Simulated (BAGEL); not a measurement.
# C2H3F3 (1,1,1-trifluoroethane) at PBE0/cc-pVDZ (density fitting with qzvpp-jkfit)

Aim: the energy change on altering one bond length of C2H3F3 (1,1,1-trifluoroethane) at PBE0/cc-pVDZ (density fitting with qzvpp-jkfit), from 2 runs. 

The results are computed with BAGEL 1.2.2.

1 further run of the same task is left out (set aside as unsound or not needed).

**Measured values to compare with.**

From NIST CCCBDB, for the gas: dipole moment 2.32 D.

The results are compared with them further down.

## Step 1: Starting point

The species is C2H3F3 (8 atoms), meant as a singlet with charge 0. As SMILES, `CC(F)(F)F`. The shape is that of a PBE0-D4/def2-TZVP optimisation.

Bond lengths: C1–C2 1.497 Å, C2–F3 1.341 Å, C2–F4 1.341 Å, C2–F5 1.341 Å, C1–H6 1.089 Å, C1–H7 1.089 Å, C1–H8 1.089 Å. Some angles: C1–C2–F3 111.8°, C1–C2–F4 111.8°, C1–C2–F5 111.8°, F3–C2–F4 107.1°, F3–C2–F5 107.1°, F4–C2–F5 107.1°, C2–C1–H6 109.3°, C2–C1–H7 109.3°, C2–C1–H8 109.3°, H6–C1–H7 109.7°.

## Step 2: The energy at PBE0/cc-pVDZ (density fitting with qzvpp-jkfit)

input.json

```json
{ "bagel": [

{
  "title": "molecule",
  "basis": "cc-pvdz.json",
  "df_basis": "qzvpp-jkfit",
  "angstrom": "true",
  "geometry": [
    { "atom": "C", "xyz": [      -0.615400,      -0.141500,       0.471500 ] },
    { "atom": "C", "xyz": [       0.557600,       0.109900,      -0.423700 ] },
    { "atom": "F", "xyz": [       1.692800,      -0.382000,       0.093900 ] },
    { "atom": "F", "xyz": [       0.395200,      -0.458200,      -1.627700 ] },
    { "atom": "F", "xyz": [       0.754200,       1.420300,      -0.629900 ] },
    { "atom": "H", "xyz": [      -0.441600,       0.335800,       1.434900 ] },
    { "atom": "H", "xyz": [      -0.738000,      -1.214600,       0.611200 ] },
    { "atom": "H", "xyz": [      -1.512600,       0.273100,       0.014000 ] }
  ]
},

{ "title": "ks", "xc_func": "pbe0" },

{ "title": "print", "file": "orbitals.molden", "orbitals": "true" }

]}
```

The basis set cc-pVDZ is read from a file made from the Basis Set Exchange's data (not shown).

Command:

```console
$ BAGEL_NUM_THREADS=1 BAGEL input.json > input.out
```

Standard output:

```text
* using 1 threads per process

  ===============================================================
  ===============================================================

  *** Geometry ***

  { "atom" : "C", "xyz" : [     -1.162937,     -0.267396,      0.891006 ] },
  { "atom" : "C", "xyz" : [      1.053711,      0.207681,     -0.800677 ] },
  { "atom" : "F", "xyz" : [      3.198928,     -0.721875,      0.177445 ] },
  { "atom" : "F", "xyz" : [      0.746820,     -0.865873,     -3.075907 ] },
  { "atom" : "F", "xyz" : [      1.425231,      2.683978,     -1.190338 ] },
  { "atom" : "H", "xyz" : [     -0.834503,      0.634570,      2.711568 ] },
  { "atom" : "H", "xyz" : [     -1.394618,     -2.295261,      1.155001 ] },
  { "atom" : "H", "xyz" : [     -2.858400,      0.516084,      0.026456 ] },

  Number of auxiliary basis functions:      435

  Since a DF basis is specified, we compute 2- and 3-index integrals:
    o Being stored without compression. Storage requirement is 0.025 GB

  Number of basis functions:       85
  Number of electrons      :       42

    * METHOD: MOLECULE                             0.17

  *** Kohn-Sham DFT ***

    * Removing 15553 points whose weight is below 1.00e-10
    * Grid points: 103695

  === Nuclear Repulsion ===
   202.1163929879

       - DIIS with orbital gradients will be used.

  === KS iteration (pbe0 / cc-pvdz.json) ===
      0       -336.82401739          0.11695669           0.30
      1       -223.38539732          0.19864699           0.29
      2       -298.93439815          0.14835547           0.29
      3       -374.85285595          0.06522405           0.29
      4       -370.18263156          0.09590607           0.29
      5       -371.76150357          0.08371158           0.29
      6       -376.38109675          0.03648816           0.29
      7       -376.67960562          0.02833460           0.29
      8       -377.07871518          0.01458918           0.28
      9       -377.18975776          0.00600368           0.29
     10       -377.20856391          0.00120164           0.29
     11       -377.20960117          0.00020858           0.29
     12       -377.20962119          0.00012669           0.28
     13       -377.20963116          0.00002140           0.29
     14       -377.20963144          0.00000452           0.29
     15       -377.20963146          0.00000146           0.29
     16       -377.20963146          0.00000069           0.29
     17       -377.20963146          0.00000012           0.29
     18       -377.20963146          0.00000003           0.29
     19       -377.20963146          0.00000002           0.29
     20       -377.20963146          0.00000000           0.29
    * SCF iteration converged.

    * Permanent dipole moment:
           (    0.661413,     0.141494,    -0.504919) a.u.

    * METHOD: KS                                   6.53

    * METHOD: PRINT                                0.01

  ===============================================================
```

Run time: 6.9 s. Hardware: 1 thread of Arm Neoverse V2, shared host; peak memory 0.41 GiB.

## Step 3: The distorted shape

calc.json

```json
{ "bagel" : [

{
  "title" : "molecule",
  "basis" : "cc-pvdz.json",
  "df_basis" : "qzvpp-jkfit",
  "angstrom" : true,
  "geometry" : [
    { "atom" : "C", "xyz" : [      -1.201938,      -0.267208,       0.919129 ] },
    { "atom" : "C", "xyz" : [       0.557600,       0.109900,      -0.423700 ] },
    { "atom" : "F", "xyz" : [       1.692800,      -0.382000,       0.093900 ] },
    { "atom" : "F", "xyz" : [       0.395200,      -0.458200,      -1.627700 ] },
    { "atom" : "F", "xyz" : [       0.754200,       1.420300,      -0.629900 ] },
    { "atom" : "H", "xyz" : [      -1.028138,       0.210092,       1.882529 ] },
    { "atom" : "H", "xyz" : [      -1.324538,      -1.340308,       1.058829 ] },
    { "atom" : "H", "xyz" : [      -2.099138,       0.147392,       0.461629 ] }
  ]
},

{
  "title" : "ks",
  "xc_func" : "pbe0"
},

{
  "title" : "print",
  "file" : "orbitals.molden",
  "orbitals" : true
}

]}
```

The basis set cc-pVDZ is read from a file made from the Basis Set Exchange's data (not shown).

Command:

```console
$ BAGEL_NUM_THREADS=1 BAGEL calc.json > calc.out
```

Standard output:

```text
* using 1 threads per process

  ===============================================================
  ===============================================================

  *** Geometry ***

  { "atom" : "C", "xyz" : [     -2.271334,     -0.504950,      1.736902 ] },
  { "atom" : "C", "xyz" : [      1.053711,      0.207681,     -0.800677 ] },
  { "atom" : "F", "xyz" : [      3.198928,     -0.721875,      0.177445 ] },
  { "atom" : "F", "xyz" : [      0.746820,     -0.865873,     -3.075907 ] },
  { "atom" : "F", "xyz" : [      1.425231,      2.683978,     -1.190338 ] },
  { "atom" : "H", "xyz" : [     -1.942899,      0.397016,      3.557464 ] },
  { "atom" : "H", "xyz" : [     -2.503014,     -2.532815,      2.000897 ] },
  { "atom" : "H", "xyz" : [     -3.966796,      0.278531,      0.872352 ] },

  Number of auxiliary basis functions:      435

  Since a DF basis is specified, we compute 2- and 3-index integrals:
    o Being stored without compression. Storage requirement is 0.025 GB

  Number of basis functions:       85
  Number of electrons      :       42

    * METHOD: MOLECULE                             0.17

  *** Kohn-Sham DFT ***

    * Removing 13756 points whose weight is below 1.00e-10
    * Grid points: 105492

  === Nuclear Repulsion ===
   185.8654890760

       - DIIS with orbital gradients will be used.

  === KS iteration (pbe0 / cc-pvdz.json) ===
      0       -333.30700265          0.11033630           0.31
      1       -198.68017409          0.12956671           0.30
      2       -298.34676415          0.12959582           0.30
      3       -354.78955733          0.08107454           0.30
      4       -361.09886296          0.09881927           0.30
      5       -359.33182239          0.09122837           0.30
      6       -360.21486398          0.09403341           0.30
      7       -209.24817700          0.14988582           0.30
      8       -376.33442170          0.03407025           0.30
      9       -376.65658024          0.02198361           0.30
     10       -377.01750864          0.01156560           0.30
     11       -377.09975283          0.00221776           0.30
     12       -377.10270717          0.00042201           0.30
     13       -377.10285568          0.00003749           0.30
     14       -377.10285658          0.00001499           0.30
     15       -377.10285674          0.00000515           0.30
     16       -377.10285675          0.00000129           0.30
     17       -377.10285675          0.00000095           0.30
     18       -377.10285675          0.00000028           0.30
     19       -377.10285675          0.00000003           0.30
     20       -377.10285675          0.00000001           0.30
     21       -377.10285675          0.00000000           0.30
    * SCF iteration converged.

    * Permanent dipole moment:
           (    0.603901,     0.129168,    -0.461018) a.u.

    * METHOD: KS                                   7.13

    * METHOD: PRINT                                0.01

  ===============================================================
```

Run time: 7.5 s. Hardware: 1 thread of Arm Neoverse V2, shared host; peak memory 0.42 GiB.

## Step 4: Outcome

At PBE0/cc-pVDZ (density fitting with qzvpp-jkfit):

```
                                                         quantity          value
                                        first shape: total energy  -377.20963 Eh
                                       first shape: dipole moment         2.15 D
                                         first shape: HOMO energy      -10.61 eV
                                         first shape: LUMO energy        2.22 eV
                                       first shape: HOMO–LUMO gap       12.83 eV
                                    distorted shape: total energy  -377.10286 Eh
                                   distorted shape: dipole moment         1.96 D
                                     distorted shape: HOMO energy       -8.46 eV
                                     distorted shape: LUMO energy       -1.24 eV
                                   distorted shape: HOMO–LUMO gap        7.23 eV
energy change with the C1–C2 bond stretched from 1.497 to 2.245 Å       2.905 eV
```

**Reading.** With the C1–C2 bond stretched from 1.497 to 2.245 Å the energy rises by 2.91 eV (67 kcal/mol). The first shape isn't relaxed at this level, so the change isn't measured from a minimum. Experiment gives 2.32 D for the dipole moment (NIST CCCBDB), so the computed value is 0.17 D (8 %) too low.
